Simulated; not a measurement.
According to plane-wave PAW r²SCAN, YN in the rock salt structure (Fm-3m) relaxes to a = 4.896 Å. Y has 6 nearest neighbours from 2.45 Å (octahedral); N has 6 nearest neighbours from 2.45 Å (octahedral). Its formation energy from the elements is -1.97 eV/atom, with no fitted shifts.

The Kohn–Sham gap is 0.58 eV (indirect). The valence maximum lies at Γ and the conduction minimum at X (3 equivalent valleys). The screened hybrid HSE06 puts the gap at 1.09 eV. Gap from r²SCAN with spin–orbit coupling: 0.56 eV. Electrons at the band edge weigh 0.15, 0.15, 1.3 mₑ (principal values).

The bulk modulus is 169 GPa. Bader charges are Y +1.97, N -1.97 e.

Measured, for comparison: a (Å) 4.877 [temperature not stated; as given in G. Soto, M.G. Moreno-Armenta, A. Reyes-Serrato, Computational Materials Science (2007), arXiv:cond-mat/0703568] against 4.896; ΔH_f (eV/atom) -1.55 [room temperature; 298 K; as given in Rico Friedrich, Stefano Curtarolo, The Journal of Chemical Physics (2024), arXiv:2310.18187] against -1.97. The calculation is for a static lattice.

The r²SCAN relaxation kept the symmetry of its start. The run is not spin-polarised. The references are the lowest solids computed at this level, not always the standard phases (solids in place of the gases). Spin–orbit coupling is left out wherever it is not named.

Potentials: the earlier of the program's two PAW sets. The files were generated under PBE; for other functionals the program regenerates the frozen cores, and for LDA and PBEsol the local potential too.
